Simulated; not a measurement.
# B2 (triplet): correlated methods under varied settings at distance B1–B2 = 3.501 Å, part 2 of 2

Gaussian basis; the settings change from run to run. Earlier steps stand in the parts before.

**5. CCSD on UHF/aug-cc-pVDZ**

File in.yaml:

```yaml
crystal:
  periodic: [false, false, false]
  atoms:
    - {symbol: B, position_ang: [0.000000, 0.000000, 0.000000]}
    - {symbol: B, position_ang: [0.000000, 0.000000, 3.501000]}
basis:
  gaussian: {orbitals: aug-cc-pVDZ}
magnetization: {spin_polarized: true, initial_magnetization: 2}
correlation: {method: ccsd, electrons: outside_noble_gas}
```

On the command line:

```bash
$ dft run in.yaml --threads 1 --pin off --events-out ev --progress --plain --max-ram 2393MiB
```

Standard output:

```text
Functional definition: HF
  name "HF"
  cite "Fock, Z. Phys. 61, 126 (1930) doi:10.1007/BF01340294"
  parent pbe
  exchange = exact_x
  correlation = 0
460 factors; integrals over basis functions are off by at most 5.6e-4 eV
mean field evaluation 1: about -1332.9662 eV, gradient 3.6e0 eV
mean field evaluation 2: about -1332.9663 eV, gradient 3.6e0 eV
mean field evaluation 4: about -1333.2748 eV, gradient 5.2e-1 eV
mean field evaluation 8: about -1333.2953 eV, gradient 7.7e-3 eV
mean field evaluation 16: about -1333.2953 eV, gradient 3.3e-4 eV
mean field evaluation 32: about -1332.9662 eV, gradient 3.6e0 eV
mean field evaluation 64: about -1334.9748 eV, gradient 9.4e-2 eV
mean field evaluation 96: about -1334.0264 eV, gradient 5.2e0 eV
mean field evaluation 128: about -1335.0396 eV, gradient 3.6e-1 eV
mean field evaluation 160: about -1335.0397 eV, gradient 3.2e-2 eV
mean field evaluation 192: about -1334.8367 eV, gradient 5.0e-1 eV
mean field evaluation 224: about -1335.0513 eV, gradient 2.0e-2 eV
mean field evaluation 256: about -1335.0510 eV, gradient 3.4e-2 eV
mean field evaluation 288: about -1335.0313 eV, gradient 7.6e-2 eV
mean field evaluation 320: about -1334.7495 eV, gradient 1.5e-2 eV
mean field evaluation 352: about -1334.7507 eV, gradient 3.3e0 eV
mean field evaluation 384: about -1335.0015 eV, gradient 5.2e-1 eV
mean field evaluation 416: about -1330.5128 eV, gradient 6.6e0 eV
mean field evaluation 448: about -1334.7495 eV, gradient 1.2e-3 eV
mean field evaluation 480: about -1334.9746 eV, gradient 4.8e-3 eV
mean field evaluation 512: about -1333.2953 eV, gradient 2.2e-4 eV
mean field evaluation 544: about -1332.5557 eV, gradient 8.8e-4 eV
mean field evaluation 576: about -1331.3533 eV, gradient 6.4e-2 eV
mean field evaluation 608: about -1330.6817 eV, gradient 1.6e-1 eV
mean field evaluation 640: about -1334.7495 eV, gradient 3.9e-4 eV
mean field evaluation 672: about -1333.2953 eV, gradient 5.3e-3 eV
mean field evaluation 704: about -1331.2907 eV, gradient 1.6e-1 eV
mean field evaluation 736: about -1331.9456 eV, gradient 2.4e-3 eV
mean field evaluation 768: about -1331.3505 eV, gradient 1.4e-1 eV
mean field evaluation 800: about -1334.9746 eV, gradient 6.4e-3 eV
mean field evaluation 832: about -1328.3088 eV, gradient 1.5e0 eV
mean field evaluation 864: about -1332.6694 eV, gradient 2.0e-2 eV
mean field evaluation 896: about -1331.9441 eV, gradient 1.1e-1 eV
mean field evaluation 928: about -1332.5557 eV, gradient 4.5e-3 eV
mean field evaluation 960: about -1331.2513 eV, gradient 2.0e0 eV
mean field evaluation 992: about -1329.4619 eV, gradient 6.5e-1 eV
mean field evaluation 1024: about -1335.0084 eV, gradient 2.2e-4 eV
mean field evaluation 1056: about -1329.3596 eV, gradient 4.5e0 eV
mean field evaluation 1088: about -1332.7789 eV, gradient 1.3e-3 eV
mean field evaluation 1120: about -1332.6692 eV, gradient 4.9e-3 eV
mean field -1335.05135903 eV, -49.0622325139 hartree, gradient 7.1e-7 eV, S^2 2.022053; 27 other end points of the search recorded, 0 dependent functions left out
determinant -1335.05135903 eV, -49.0622325139 hartree, with singles and doubles -1338.37240463 eV, -49.1842786888 hartree
determinant -1335.03971390 eV, -49.0618045636 hartree, with singles and doubles -1338.35588855 eV, -49.1836717342 hartree
determinant -1335.00838448 eV, -49.0606532286 hartree, with singles and doubles -1338.31393150 eV, -49.1821298408 hartree
determinant -1334.97462438 eV, -49.0594125678 hartree, with singles and doubles -1338.27286423 eV, -49.1806206467 hartree
determinant -1334.74951683 eV, -49.0511400178 hartree, with singles and doubles -1338.06974929 eV, -49.1731563102 hartree
determinant -1333.29534962 eV, -48.9977003587 hartree, with singles and doubles -1337.90754982 eV, -49.1671955897 hartree
determinant -1332.77887067 eV, -48.9787201072 hartree, with singles and doubles -1334.78785585 eV, -49.0525489507 hartree
determinant -1332.66939036 eV, -48.9746967799 hartree, with singles and doubles -1337.58869791 eV, -49.1554779978 hartree
determinant -1332.55572088 eV, -48.9705195035 hartree, with singles and doubles -1337.64272202 eV, -49.1574633475 hartree
determinant -1331.94555410 eV, -48.9480962879 hartree, with singles and doubles -1336.83208987 eV, -49.1276731655 hartree
determinant -1335.05135903 eV, -49.0622325139 hartree, with singles and doubles -1338.35076896 eV, -49.1834835927 hartree
determinant -1335.03971390 eV, -49.0618045636 hartree, with singles and doubles -1338.33413046 eV, -49.1828721391 hartree
determinant -1335.00838448 eV, -49.0606532286 hartree, with singles and doubles -1338.28977845 eV, -49.1812422325 hartree
determinant -1334.97462438 eV, -49.0594125678 hartree, with singles and doubles -1338.25236879 eV, -49.1798674531 hartree
determinant -1334.74951683 eV, -49.0511400178 hartree, with singles and doubles -1338.04821319 eV, -49.1723648731 hartree
determinant -1333.29534962 eV, -48.9977003587 hartree, with singles and doubles -1337.87566190 eV, -49.1660237300 hartree
determinant -1335.05135903 eV, -49.0622325139 hartree, with singles and doubles -1338.35056127 eV, -49.1834759599 hartree
determinant -1335.03971390 eV, -49.0618045636 hartree, with singles and doubles -1338.33483892 eV, -49.1828981743 hartree
determinant -1335.00838448 eV, -49.0606532286 hartree, with singles and doubles -1338.28895341 eV, -49.1812119129 hartree
determinant -1334.97462438 eV, -49.0594125678 hartree, with singles and doubles -1338.25174237 eV, -49.1798444324 hartree
determinant -1334.74951683 eV, -49.0511400178 hartree, with singles and doubles -1338.04859062 eV, -49.1723787433 hartree
determinant -1333.29534962 eV, -48.9977003587 hartree, with singles and doubles -1337.92293228 eV, -49.1677608846 hartree
2 core orbitals not correlated: weight in the atoms' cores, before any rotation towards them, 1.000 or more for the frozen orbitals, at most 0.000 for the correlated occupied ones
reference -1335.05135903 eV, -49.0622325139 hartree; 4, 2 occupied and 40, 42 virtual orbitals, 460 factors
second order -2.07085493 eV of doubles, -0.00000000 eV of singles
cycle   1  -3.29921314 eV  change   -1.1e-5 eV  update   4.1e-6
cycle   2  -3.29922225 eV  change   -9.1e-6 eV  update   2.9e-6
cycle   3  -3.29922409 eV  change   -1.8e-6 eV  update   1.5e-6
Total energy: -1338.35058311 eV, -49.1834767628 hartree
```

It took 10 s on 1 thread of Arm Neoverse V1, shared host.

From the report: ⟨S²⟩ of the determinant 2.022 (pure triplet: 2.00); correlation -3.2992 eV; T1 0.019; largest double amplitude 0.05.

**6. CCSD on ROHF/cc-pVTZ**

File in.yaml:

```yaml
crystal:
  periodic: [false, false, false]
  atoms:
    - {symbol: B, position_ang: [0.000000, 0.000000, 0.000000]}
    - {symbol: B, position_ang: [0.000000, 0.000000, 3.501000]}
basis:
  gaussian: {orbitals: cc-pVTZ, fitting: {mean_field: def2-universal-jkfit}}
magnetization: {spin_polarized: false, initial_magnetization: 2}
correlation: {method: ccsd, electrons: outside_noble_gas}
```

Launched as before.

Standard output:

```text
Functional definition: HF
  name "HF"
  cite "Fock, Z. Phys. 61, 126 (1930) doi:10.1007/BF01340294"
  parent pbe
  exchange = exact_x
  correlation = 0
150 factors; integrals over basis functions are off by at most 2.7e-1 eV
mean field evaluation 1: about -1333.0020 eV, gradient 3.0e0 eV
mean field evaluation 2: about -1333.1851 eV, gradient 1.3e0 eV
mean field evaluation 4: about -1333.2036 eV, gradient 8.3e-2 eV
mean field evaluation 8: about -1333.2037 eV, gradient 6.1e-4 eV
mean field evaluation 16: about -1334.8525 eV, gradient 1.5e0 eV
mean field evaluation 32: about -1333.5390 eV, gradient 2.1e0 eV
mean field evaluation 64: about -1334.8577 eV, gradient 1.5e-1 eV
mean field evaluation 96: about -1334.8018 eV, gradient 6.7e-1 eV
mean field evaluation 128: about -1334.8948 eV, gradient 7.7e-1 eV
mean field evaluation 160: about -1334.8724 eV, gradient 8.3e-1 eV
mean field evaluation 192: about -1330.4580 eV, gradient 2.2e-2 eV
mean field evaluation 224: about -1334.8409 eV, gradient 1.6e-1 eV
mean field evaluation 256: about -1334.8656 eV, gradient 9.5e-1 eV
mean field evaluation 288: about -1330.2203 eV, gradient 9.4e-2 eV
mean field evaluation 320: about -1334.7514 eV, gradient 2.8e0 eV
mean field evaluation 352: about -1332.4982 eV, gradient 4.4e-1 eV
mean field evaluation 384: about -1331.2342 eV, gradient 6.0e-4 eV
mean field evaluation 416: about -1334.6082 eV, gradient 9.8e-4 eV
mean field evaluation 448: about -1331.9195 eV, gradient 4.5e-1 eV
mean field evaluation 480: about -1331.2132 eV, gradient 2.0e0 eV
mean field evaluation 512: about -1334.8411 eV, gradient 2.7e-3 eV
mean field evaluation 544: about -1332.5922 eV, gradient 5.9e-4 eV
mean field evaluation 576: about -1332.4781 eV, gradient 2.2e0 eV
mean field evaluation 608: about -1330.4709 eV, gradient 6.2e0 eV
mean field evaluation 640: about -1334.9204 eV, gradient 7.1e-2 eV
mean field evaluation 672: about -1330.2150 eV, gradient 8.3e-1 eV
mean field evaluation 704: about -1329.2054 eV, gradient 1.2e-2 eV
mean field evaluation 736: about -1332.5000 eV, gradient 7.2e-4 eV
mean field -1334.92063058 eV, -49.0574283322 hartree, gradient 2.7e-6 eV, S^2 2.000000; 25 other end points of the search recorded, 0 dependent functions left out
mean field evaluation 768: about -1335.1202 eV, gradient 1.3e-1 eV
mean field evaluation 800: about -1333.7641 eV, gradient 5.6e0 eV
mean field evaluation 832: about -1335.1299 eV, gradient 9.5e-2 eV
mean field evaluation 864: about -1335.1182 eV, gradient 1.8e-4 eV
mean field evaluation 896: about -1335.1127 eV, gradient 3.0e-1 eV
determinant -1334.92063058 eV, -49.0574283322 hartree, with singles and doubles -1338.82887010 eV, -49.2010534855 hartree
determinant -1334.90892936 eV, -49.0569983201 hartree, with singles and doubles -1338.81353804 eV, -49.2004900427 hartree
determinant -1334.87683547 eV, -49.0558188916 hartree, with singles and doubles -1338.77006312 eV, -49.1988923689 hartree
determinant -1334.84111586 eV, -49.0545062199 hartree, with singles and doubles -1338.73499690 eV, -49.1976037089 hartree
determinant -1334.60818423 eV, -49.0459461406 hartree, with singles and doubles -1338.53603416 eV, -49.1902919630 hartree
determinant -1333.20371452 eV, -48.9943328306 hartree, with singles and doubles -1338.32079618 eV, -49.1823821130 hartree
determinant -1332.59215245 eV, -48.9718583392 hartree, with singles and doubles -1337.78405630 eV, -49.1626572864 hartree
determinant -1332.50002616 eV, -48.9684727603 hartree, with singles and doubles -1337.92338726 eV, -49.1677776049 hartree
determinant -1331.92190640 eV, -48.9472272509 hartree, with singles and doubles -1337.12787482 eV, -49.1385430620 hartree
determinant -1334.92063058 eV, -49.0574283322 hartree, with singles and doubles -1338.70125131 eV, -49.1963635813 hartree
determinant -1334.90892936 eV, -49.0569983201 hartree, with singles and doubles -1338.68463086 eV, -49.1957527912 hartree
determinant -1334.87683547 eV, -49.0558188916 hartree, with singles and doubles -1338.64223983 eV, -49.1941949493 hartree
determinant -1334.84111586 eV, -49.0545062199 hartree, with singles and doubles -1338.60743380 eV, -49.1929158514 hartree
determinant -1334.60818423 eV, -49.0459461406 hartree, with singles and doubles -1338.40770699 eV, -49.1855760264 hartree
determinant -1333.20371452 eV, -48.9943328306 hartree, with singles and doubles -1338.17666757 eV, -49.1770854846 hartree
determinant -1334.92063058 eV, -49.0574283322 hartree, with singles and doubles -1338.70196603 eV, -49.1963898466 hartree
determinant -1334.90892936 eV, -49.0569983201 hartree, with singles and doubles -1338.68638403 eV, -49.1958172189 hartree
determinant -1334.87683547 eV, -49.0558188916 hartree, with singles and doubles -1338.64196278 eV, -49.1941847680 hartree
determinant -1334.84111586 eV, -49.0545062199 hartree, with singles and doubles -1338.60717256 eV, -49.1929062511 hartree
determinant -1334.60818423 eV, -49.0459461406 hartree, with singles and doubles -1338.40788264 eV, -49.1855824817 hartree
determinant -1333.20371452 eV, -48.9943328306 hartree, with singles and doubles -1338.21344761 eV, -49.1784371261 hartree
2 core orbitals not correlated: weight in the atoms' cores, before any rotation towards them, 1.000 or more for the frozen orbitals, at most 0.000 for the correlated occupied ones
reference -1334.92063058 eV, -49.0574283322 hartree; 4, 2 occupied and 54, 56 virtual orbitals, 150 factors
second order -2.53723894 eV of doubles, -0.13062685 eV of singles
cycle   1  -3.78134044 eV  change   -5.0e-6 eV  update   3.6e-6
cycle   2  -3.78134462 eV  change   -4.2e-6 eV  update   2.6e-6
Total energy: -1338.70197520 eV, -49.1963901838 hartree
```

Wall time 10 s (1 thread of Arm Neoverse V1, shared host).

From the report: correlation -3.7813 eV; T1 0.025; largest double amplitude 0.08.

**7. All runs side by side**

```csv
level,correlated,functions,energy (eV),time
CCSD(T) on UHF/def2-mTZVP,outside noble gas,38,-1338.1728,6 s
"NEVPT2(4,4)/cc-pVDZ",valence,28,-1337.1808,3 s
CCSDT(Q)/B on UHF/6-31G*,outside noble gas,30,-1337.8543,8 s
CCSD on UHF/aug-cc-pVDZ,outside noble gas,46,-1338.3506,10 s
CCSD on ROHF/cc-pVTZ,outside noble gas,60,-1338.7020,10 s
```

**8. Results**

This closing draws on all 2 parts.

| quantity | value |
| --- | --- |
| runs | 5 |
| quickest | NEVPT2(4,4)/cc-pVDZ, 3 s |
| slowest | CCSD on ROHF/cc-pVTZ, 10 s |

**Reading.** Total energies in different bases, with other cores or another treatment of relativity can't be set against each other. CCSD on ROHF/cc-pVTZ took 3 times as long as NEVPT2(4,4)/cc-pVDZ; the jobs differ in more than the method.
